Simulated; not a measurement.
# AlH₃OSi: one molecule under many settings

Aim: run AlH₃OSi under a spread of inputs, and see what each costs and gives.

Method: the settings change from run to run; program: unnamed code, Gaussian basis.

1 further run of the same task is left out (it didn't finish).

## 1. The relaxed structure

The geometry comes from an earlier relaxation with PBE0-D4 in a triple-zeta def2 set; it is a stationary point.

SMILES `[O]1[AlH][SiH2]1`, 6 atoms, charge 0, spin multiplicity 1.

Atoms are counted from 1 here; the program's logs count them from 0.

Bond lengths: O1–Al2 1.740 Å, O1–Si3 1.688 Å, Al2–Si3 2.271 Å, Al2–H4 1.578 Å, Si3–H5 1.489 Å, Si3–H6 1.489 Å. Angles: Al2–O1–Si3 83.0°, O1–Al2–Si3 47.5°, O1–Al2–H4 129.8°, Si3–Al2–H4 177.4°, O1–Si3–Al2 49.5°, O1–Si3–H5 114.4°, O1–Si3–H6 114.4°, Al2–Si3–H5 126.3°, Al2–Si3–H6 126.3°, H5–Si3–H6 107.3°.

Coordinates:

```xyz
6
charge 0, multiplicity 1
O    -0.8218   -0.7020   -0.1808
Al    0.8061   -1.0924    0.2921
Si   -0.2335    0.8800   -0.1409
H     1.4663   -2.4962    0.5786
H    -0.2732    1.5855   -1.4519
H    -0.9017    1.7611    0.8567
```

## 2. PBEsol/def2-SVPD

Options: high accuracy.

Input file in.yaml:

```yaml
crystal:
  periodic: [false, false, false]
  atoms:
    - {symbol: O, position_ang: [-0.821845, -0.701996, -0.180753]}
    - {symbol: Al, position_ang: [0.806119, -1.092360, 0.292078]}
    - {symbol: Si, position_ang: [-0.233507, 0.879970, -0.140894]}
    - {symbol: H, position_ang: [1.466263, -2.496163, 0.578603]}
    - {symbol: H, position_ang: [-0.273177, 1.585492, -1.451876]}
    - {symbol: H, position_ang: [-0.901654, 1.761057, 0.856743]}
basis:
  gaussian: {orbitals: def2-SVPD}
hamiltonian: {xc: {name: PBEsol}}
accuracy: high
output: {forces: true}
```

Launch:

```sh
$ dft run in.yaml --threads 2 --pin off --events-out ev --progress --plain --max-ram 4352MiB
```

Standard output:

```text
Functional definition: PBEsol
  name "PBEsol"
  cite "Perdew et al., Phys. Rev. Lett. 100, 136406 (2008) doi:10.1103/PhysRevLett.100.136406"
  cite "Perdew, Burke & Ernzerhof, Phys. Rev. Lett. 77, 3865 (1996) doi:10.1103/PhysRevLett.77.3865"
  parent pbesol
  exchange = pbesol_x
  correlation = pbesol_c
1802 factors; integrals over basis functions are off by at most 3.7e-9 eV
mean field evaluation 1: about -16510.8957 eV, gradient 6.7e1 eV
mean field evaluation 2: about -16356.8307 eV, gradient 2.0e2 eV
mean field evaluation 4: about -16519.2832 eV, gradient 1.1e1 eV
mean field evaluation 8: about -16519.8196 eV, gradient 3.5e-1 eV
mean field evaluation 16: about -16519.8200 eV, gradient 3.3e-5 eV
mean field -16519.81999824 eV, -607.0921873992 hartree, gradient 4.8e-8 eV, S^2 0.000000; 0 other end points of the search recorded, 0 dependent functions left out
the calculation of the forces begins
reference -16519.82000261 eV, -607.0921875596 hartree; 19, 19 occupied and 76, 76 virtual orbitals, 1802 factors
Total energy: -16519.82000261 eV, -607.0921875596 hartree
Atom 0 at    -0.821845    -0.701996    -0.180753 Å, force    -1.229336    -0.968771    -0.260986 eV/Å
Atom 1 at     0.806119    -1.092360     0.292078 Å, force     0.832956    -0.156052     0.238692 eV/Å
Atom 2 at    -0.233507     0.879970    -0.140894 Å, force     0.509791     1.006822     0.062194 eV/Å
Atom 3 at     1.466263    -2.496163     0.578603 Å, force     0.063376    -0.203674     0.032706 eV/Å
Atom 4 at    -0.273177     1.585492    -1.451876 Å, force    -0.008777     0.138607    -0.328833 eV/Å
Atom 5 at    -0.901654     1.761057     0.856743 Å, force    -0.168010     0.183069     0.256226 eV/Å
Dipole moment:     0.312301    -0.068890     0.090235 e Å
```

Wall time 4.2 s (2 threads of Arm Neoverse V1, shared host).

Largest force 1.587 eV/Å, dipole 1.60 D.

## 3. B3LYP5/def2-SVPD

This run has charge +1, multiplicity 2, restricted open-shell orbitals.

in.yaml: that of step 2 with these lines changed.

```diff
@@ -11,4 +11,5 @@
   gaussian: {orbitals: def2-SVPD}
-hamiltonian: {xc: {name: PBEsol}}
-accuracy: high
+total_charge: 1
+magnetization: {spin_polarized: false, initial_magnetization: 1}
+hamiltonian: {xc: {name: B3LYP5}}
 output: {forces: true}
```

Same command.

Standard output, cut to the lines that bear on the results:

```text
Functional definition: B3LYP5
  name "B3LYP5"
  cite "Stephens, Devlin, Chabalowski & Frisch, J. Phys. Chem. 98, 11623 (1994) doi:10.1021/j100096a001"
  cite "Becke, Phys. Rev. A 38, 3098 (1988) doi:10.1103/PhysRevA.38.3098"
  cite "Lee, Yang & Parr, Phys. Rev. B 37, 785 (1988) doi:10.1103/PhysRevB.37.785"
  cite "Vosko, Wilk & Nusair, Can. J. Phys. 58, 1200 (1980) doi:10.1139/p80-159"
[...]
852 factors; their error is unknown
[...]
mean field -16553.51020451 eV, -608.3302796435 hartree, gradient 2.0e-5 eV, S^2 0.750000; 0 other end points of the search recorded, 0 dependent functions left out
[...]
reference -16553.51045753 eV, -608.3302889418 hartree; 19, 18 occupied and 76, 77 virtual orbitals, 852 factors
Total energy: -16553.51045753 eV, -608.3302889418 hartree
Atom 0 at    -0.821845    -0.701996    -0.180753 Å, force     0.931860     0.600901     0.207946 eV/Å
Atom 1 at     0.806119    -1.092360     0.292078 Å, force     0.810941    -3.374645     0.477460 eV/Å
Atom 2 at    -0.233507     0.879970    -0.140894 Å, force    -2.981150     2.773377    -1.022404 eV/Å
Atom 3 at     1.466263    -2.496163     0.578603 Å, force     0.201099     0.453979     0.020164 eV/Å
Atom 4 at    -0.273177     1.585492    -1.451876 Å, force     0.579275    -0.243739    -0.064416 eV/Å
Atom 5 at    -0.901654     1.761057     0.856743 Å, force     0.457974    -0.209873     0.381250 eV/Å
Dipole moment:     0.692332     0.096428     0.181109 e Å
```

Wall time 3.8 s (2 threads of Arm Neoverse V1, shared host).

Largest force 4.198 eV/Å.

## 4. B97M-V/def2-TZVPP

This run has a point charge of 2.00 e beside it.

in.yaml: that of step 3 with these lines changed.

```diff
@@ -10,6 +10,3 @@
 basis:
-  gaussian: {orbitals: def2-SVPD}
-total_charge: 1
-magnetization: {spin_polarized: false, initial_magnetization: 1}
-hamiltonian: {xc: {name: B3LYP5}}
-output: {forces: true}
+  gaussian: {orbitals: def2-TZVPP, point_charges: [{charge: 2.00, position_ang: [5.436, -0.416, 0.843]}]}
+hamiltonian: {xc: {name: B97M-V}}
```

Launched as before.

Standard output, cut to the lines that bear on the results:

```text
Functional definition: B97M-V
  name "B97M-V"
  cite "Mardirossian & Head-Gordon, J. Chem. Phys. 142, 074111 (2015) doi:10.1063/1.4907719"
  cite "Becke, J. Chem. Phys. 107, 8554 (1997) doi:10.1063/1.475007"
  cite "Vydrov & Van Voorhis, J. Chem. Phys. 133, 244103 (2010) doi:10.1063/1.3521275"
  # Of w^i u^j: cxij and so on, Table III.
[...]
  gx(w, u) = cx00 + cx01*u + cx02*u^2 + (cx10 + cx11*u)*w
  gss(w, u) = css00 + css02*u^2 + css10*w + (css32*w^3 + css42*w^4)*u^2
  gos(w, u) = cos00 + cos01*u + cos03*u^3 + cos10*w + cos32*w^3*u^2
[...]
      + integral(e_c_pw_mod_opposite_spin*gos(b97_w_opposite, b97_u_opposite)) + vv10(b, c)
885 factors; their error is unknown
[...]
mean field -16568.36009910 eV, -608.8760032042 hartree, gradient 4.5e-5 eV, S^2 0.000000; 0 other end points of the search recorded, 0 dependent functions left out
reference -16568.36016161 eV, -608.8760055013 hartree; 19, 19 occupied and 138, 138 virtual orbitals, 885 factors
Total energy: -16568.36016161 eV, -608.8760055013 hartree
```

It took 6 s on 2 threads of Arm Neoverse V1, shared host.

## 5. wPBEh/def2-mTZVP

Options: finite nuclei, the search for lower states set to off.

in.yaml: that of step 4 with these lines changed.

```diff
@@ -10,3 +10,4 @@
 basis:
-  gaussian: {orbitals: def2-TZVPP, point_charges: [{charge: 2.00, position_ang: [5.436, -0.416, 0.843]}]}
-hamiltonian: {xc: {name: B97M-V}}
+  gaussian: {orbitals: def2-mTZVP, nuclear_model: gaussian}
+hamiltonian: {xc: {name: wPBEh}}
+scf: {lower_state_search: off}
```

Launched as before.

Standard output, cut to the lines that bear on the results:

```text
Functional definition: wPBEh
  name "wPBEh"
  cite "Heyd, Scuseria & Ernzerhof, J. Chem. Phys. 118, 8207 (2003) doi:10.1063/1.1564060"
  cite "Krukau, Vydrov, Izmaylov & Scuseria, J. Chem. Phys. 125, 224106 (2006) doi:10.1063/1.2404663"
  cite "Heyd & Scuseria, J. Chem. Phys. 120, 7274 (2004) doi:10.1063/1.1668634"
  cite "Ernzerhof & Perdew, J. Chem. Phys. 109, 3313 (1998) doi:10.1063/1.476928"
  cite "Perdew, Burke & Ernzerhof, Phys. Rev. Lett. 77, 3865 (1996) doi:10.1103/PhysRevLett.77.3865"
  parent pbe
[...]
758 factors; their error is unknown
97 factors; integrals over basis functions are off by at most 5.1e-7 eV
[...]
mean field -16563.96804840 eV, -608.7145983178 hartree, gradient 2.0e-6 eV, S^2 0.000000; 0 other end points of the search recorded, 0 dependent functions left out
reference -16563.96809064 eV, -608.7145998701 hartree; 19, 19 occupied and 58, 58 virtual orbitals, 758 factors
Total energy: -16563.96809064 eV, -608.7145998701 hartree
Checks for a lower state left out: stability, starts, cluster_reference, orbital_swaps, neighbouring_geometries, increment
```

Wall time 0.8 s (2 threads of Arm Neoverse V1, shared host).

## 6. B2PLYP/cc-pVTZ

Set apart from the defaults: high accuracy.

in.yaml: that of step 5 with these lines changed.

```diff
@@ -10,4 +10,4 @@
 basis:
-  gaussian: {orbitals: def2-mTZVP, nuclear_model: gaussian}
-hamiltonian: {xc: {name: wPBEh}}
-scf: {lower_state_search: off}
+  gaussian: {orbitals: cc-pVTZ}
+hamiltonian: {xc: {name: B2PLYP}}
+accuracy: high
```

The command is unchanged.

Standard output, cut to the lines that bear on the results:

```text
Functional definition: B2PLYP
  name "B2PLYP"
  cite "Grimme, J. Chem. Phys. 124, 034108 (2006) doi:10.1063/1.2148954"
  cite "Becke, Phys. Rev. A 38, 3098 (1988) doi:10.1103/PhysRevA.38.3098"
  cite "Lee, Yang & Parr, Phys. Rev. B 37, 785 (1988) doi:10.1103/PhysRevB.37.785"
[...]
2385 factors; integrals over basis functions are off by at most 3.1e-9 eV
[...]
mean field -16560.50967637 eV, -608.5875054900 hartree, gradient 3.2e-8 eV, S^2 0.000000; 0 other end points of the search recorded, 0 dependent functions left out
11 core orbitals not correlated: weight in the atoms' cores, before any rotation towards them, 1.000 or more for the frozen orbitals, at most 0.000 for the correlated occupied ones
reference -16560.50970158 eV, -608.5875064163 hartree; 8, 8 occupied and 121, 121 virtual orbitals, 2385 factors
second order -14.51543029 eV of doubles, -0.00000000 eV of singles
Total energy: -16564.42886775 eV, -608.7315331168 hartree
```

It took 10 s on 2 threads of Arm Neoverse V1, shared host; peak memory 0.51 GiB.

## 7. B3LYP5/def2-TZVPP

Options: charge +1, multiplicity 2, a point charge of 0.50 e beside it.

in.yaml: that of step 6 with these lines changed.

```diff
@@ -10,4 +10,6 @@
 basis:
-  gaussian: {orbitals: cc-pVTZ}
-hamiltonian: {xc: {name: B2PLYP}}
-accuracy: high
+  gaussian: {orbitals: def2-TZVPP, point_charges: [{charge: 0.50, position_ang: [5.728, -0.123, 0.998]}]}
+total_charge: 1
+magnetization: {spin_polarized: true, initial_magnetization: 1}
+hamiltonian: {xc: {name: B3LYP5}}
+output: {forces: true}
```

Same command.

Standard output, cut to the lines that bear on the results:

```text
Functional definition: B3LYP5
  name "B3LYP5"
  cite "Stephens, Devlin, Chabalowski & Frisch, J. Phys. Chem. 98, 11623 (1994) doi:10.1021/j100096a001"
  cite "Becke, Phys. Rev. A 38, 3098 (1988) doi:10.1103/PhysRevA.38.3098"
  cite "Lee, Yang & Parr, Phys. Rev. B 37, 785 (1988) doi:10.1103/PhysRevB.37.785"
  cite "Vosko, Wilk & Nusair, Can. J. Phys. 58, 1200 (1980) doi:10.1139/p80-159"
[...]
912 factors; their error is unknown
[...]
mean field -16559.87841342 eV, -608.5643070043 hartree, gradient 5.6e-5 eV, S^2 0.753786; 0 other end points of the search recorded, 0 dependent functions left out
[...]
reference -16559.87866421 eV, -608.5643162207 hartree; 19, 18 occupied and 138, 139 virtual orbitals, 912 factors
Total energy: -16559.87866421 eV, -608.5643162207 hartree
Atom 0 at    -0.821845    -0.701996    -0.180753 Å, force     1.809466     1.215071     0.397561 eV/Å
Atom 1 at     0.806119    -1.092360     0.292078 Å, force    -0.020312    -3.203367     0.271110 eV/Å
Atom 2 at    -0.233507     0.879970    -0.140894 Å, force    -3.423588     2.081875    -1.081915 eV/Å
Atom 3 at     1.466263    -2.496163     0.578603 Å, force     0.222909     0.494069     0.014802 eV/Å
Atom 4 at    -0.273177     1.585492    -1.451876 Å, force     0.606523    -0.308420     0.080513 eV/Å
Atom 5 at    -0.901654     1.761057     0.856743 Å, force     0.553969    -0.293676     0.277898 eV/Å
Dipole moment:     0.576344     0.106045     0.158143 e Å
```

Run time: 4.2 s. Hardware: 2 threads of Arm Neoverse V1, shared host; peak memory 0.36 GiB.

Largest force 4.150 eV/Å, ⟨S²⟩ 0.754.

## 8. B3LYP5/6-31G

This run has charge +1, multiplicity 2.

in.yaml: that of step 7 with these lines changed.

```diff
@@ -10,3 +10,3 @@
 basis:
-  gaussian: {orbitals: def2-TZVPP, point_charges: [{charge: 0.50, position_ang: [5.728, -0.123, 0.998]}]}
+  gaussian: {orbitals: 6-31G}
 total_charge: 1
```

Same command.

Standard output, cut to the lines that bear on the results:

```text
Functional definition: B3LYP5
  name "B3LYP5"
  cite "Stephens, Devlin, Chabalowski & Frisch, J. Phys. Chem. 98, 11623 (1994) doi:10.1021/j100096a001"
  cite "Becke, Phys. Rev. A 38, 3098 (1988) doi:10.1103/PhysRevA.38.3098"
  cite "Lee, Yang & Parr, Phys. Rev. B 37, 785 (1988) doi:10.1103/PhysRevB.37.785"
  cite "Vosko, Wilk & Nusair, Can. J. Phys. 58, 1200 (1980) doi:10.1139/p80-159"
[...]
449 factors; integrals over basis functions are off by at most 1.9e-4 eV
[...]
mean field -16555.94694414 eV, -608.4198281734 hartree, gradient 2.3e-5 eV, S^2 0.752766; 0 other end points of the search recorded, 0 dependent functions left out
[...]
reference -16555.94717857 eV, -608.4198367883 hartree; 19, 18 occupied and 22, 23 virtual orbitals, 449 factors
Total energy: -16555.94717857 eV, -608.4198367883 hartree
Atom 0 at    -0.821845    -0.701996    -0.180753 Å, force    -1.109468    -1.437246    -0.192744 eV/Å
Atom 1 at     0.806119    -1.092360     0.292078 Å, force     2.194297    -3.949184     0.897709 eV/Å
Atom 2 at    -0.233507     0.879970    -0.140894 Å, force    -2.207136     5.390728    -1.010732 eV/Å
Atom 3 at     1.466263    -2.496163     0.578603 Å, force     0.249182     0.261585     0.047888 eV/Å
Atom 4 at    -0.273177     1.585492    -1.451876 Å, force     0.528855    -0.158713    -0.210132 eV/Å
Atom 5 at    -0.901654     1.761057     0.856743 Å, force     0.344271    -0.107170     0.468011 eV/Å
Dipole moment:     0.753212     0.151118     0.193525 e Å
```

Run time: 1.5 s. Hardware: 2 threads of Arm Neoverse V1, shared host.

Largest force 5.912 eV/Å, ⟨S²⟩ 0.753.

## 9. PBE0-DH/def2-SVP

Options: coordinates scaled by 1.05, density fitting with def2-universal-jkfit.

Input file in.yaml:

```yaml
crystal:
  periodic: [false, false, false]
  atoms:
    - {symbol: O, position_ang: [-0.862937, -0.737096, -0.189790]}
    - {symbol: Al, position_ang: [0.846425, -1.146978, 0.306682]}
    - {symbol: Si, position_ang: [-0.245182, 0.923969, -0.147938]}
    - {symbol: H, position_ang: [1.539576, -2.620971, 0.607533]}
    - {symbol: H, position_ang: [-0.286836, 1.664766, -1.524470]}
    - {symbol: H, position_ang: [-0.946737, 1.849110, 0.899580]}
basis:
  gaussian: {orbitals: def2-SVP, fitting: {mean_field: def2-universal-jkfit}}
hamiltonian: {xc: {name: PBE0-DH}}
```

The command is unchanged.

Standard output, cut to the lines that bear on the results:

```text
Functional definition: PBE0-DH
  name "PBE0-DH"
  cite "Brémond & Adamo, J. Chem. Phys. 135, 024106 (2011) doi:10.1063/1.3604569"
  cite "Perdew, Burke & Ernzerhof, Phys. Rev. Lett. 77, 3865 (1996) doi:10.1103/PhysRevLett.77.3865"
[...]
387 factors; integrals over basis functions are off by at most 4.0e-1 eV
[...]
mean field -16552.24777539 eV, -608.2838862292 hartree, gradient 9.4e-6 eV, S^2 0.000000; 0 other end points of the search recorded, 0 dependent functions left out
11 core orbitals not correlated: weight in the atoms' cores, before any rotation towards them, 1.000 or more for the frozen orbitals, at most 0.000 for the correlated occupied ones
reference -16552.24779403 eV, -608.2838869142 hartree; 8, 8 occupied and 46, 46 virtual orbitals, 387 factors
second order -12.19358767 eV of doubles, -0.00000000 eV of singles
Total energy: -16553.77199249 eV, -608.3399001744 hartree
```

It took 1 s on 2 threads of Arm Neoverse V1, shared host.

## 10. wB97/def2-mTZVP

This run has charge +1, multiplicity 2, a grid of angular degree 11.

Input file in.yaml:

```yaml
crystal:
  periodic: [false, false, false]
  atoms:
    - {symbol: O, position_ang: [-0.821845, -0.701996, -0.180753]}
    - {symbol: Al, position_ang: [0.806119, -1.092360, 0.292078]}
    - {symbol: Si, position_ang: [-0.233507, 0.879970, -0.140894]}
    - {symbol: H, position_ang: [1.466263, -2.496163, 0.578603]}
    - {symbol: H, position_ang: [-0.273177, 1.585492, -1.451876]}
    - {symbol: H, position_ang: [-0.901654, 1.761057, 0.856743]}
basis:
  gaussian: {orbitals: def2-mTZVP, final_grid: {core_spheres: 5, valence_spheres: 4, degree: 11}}
total_charge: 1
magnetization: {spin_polarized: true, initial_magnetization: 1}
hamiltonian: {xc: {name: wB97}}
```

Launched as before.

Standard output, cut to the lines that bear on the results:

```text
Functional definition: wB97
  name "wB97"
  cite "Chai & Head-Gordon, J. Chem. Phys. 128, 084106 (2008) doi:10.1063/1.2834918"
  cite "Becke, J. Chem. Phys. 107, 8554 (1997) doi:10.1063/1.475007"
[...]
  # The coefficients of nought are those of the uniform gas.
[...]
      + integral(e_c_pw_opposite_spin*poly(b97_u_opposite, 1, cos1, cos2, cos3, cos4))
729 factors; their error is unknown
299 factors; integrals over basis functions are off by at most 1.9e-5 eV
[...]
mean field -16562.20963323 eV, -608.6499777524 hartree, gradient 1.4e-5 eV, S^2 0.754991; 0 other end points of the search recorded, 0 dependent functions left out
reference -16562.20962608 eV, -608.6499774895 hartree; 19, 18 occupied and 58, 59 virtual orbitals, 729 factors
Total energy: -16562.20962608 eV, -608.6499774895 hartree
```

It took 1.4 s on 2 threads of Arm Neoverse V1, shared host.

⟨S²⟩ 0.755.

## 11. The runs in one table

| level | charge | multiplicity | geometry | functions | energy (eV) | time |
| --- | --- | --- | --- | --- | --- | --- |
| PBEsol/def2-SVPD | 0 | 1 | relaxed | 95 | -16519.820 | 4.2 s |
| B3LYP5/def2-SVPD | 1 | 2 | relaxed | 95 | -16553.510 | 3.8 s |
| B97M-V/def2-TZVPP | 0 | 1 | relaxed, point charge | 157 | -16568.360 | 6 s |
| wPBEh/def2-mTZVP | 0 | 1 | relaxed | 77 | -16563.968 | 0.8 s |
| B2PLYP/cc-pVTZ | 0 | 1 | relaxed | 140 | -16564.429 | 10 s |
| B3LYP5/def2-TZVPP | 1 | 2 | relaxed, point charge | 157 | -16559.879 | 4.2 s |
| B3LYP5/6-31G | 1 | 2 | relaxed | 41 | -16555.947 | 1.5 s |
| PBE0-DH/def2-SVP | 0 | 1 | scaled | 65 | -16553.772 | 1 s |
| wB97/def2-mTZVP | 1 | 2 | relaxed | 77 | -16562.210 | 1.4 s |

## 12. Results

| quantity | value |
| --- | --- |
| runs | 9 |
| quickest | wPBEh/def2-mTZVP, 0.8 s |
| slowest | B2PLYP/cc-pVTZ, 10 s |
| spread of total energies, same state and geometry | 44.6 eV |

What this shows: B2PLYP/cc-pVTZ took 13 times as long as wPBEh/def2-mTZVP. The jobs differ in tasks and options as well as level. The totals spread over 45 eV; they can't be compared across methods or bases. At the PBE0-D4/def2-TZVP geometry and in the same state, runs without warnings or point charges leave forces up to 1.59 eV/Å (PBEsol/def2-SVPD).
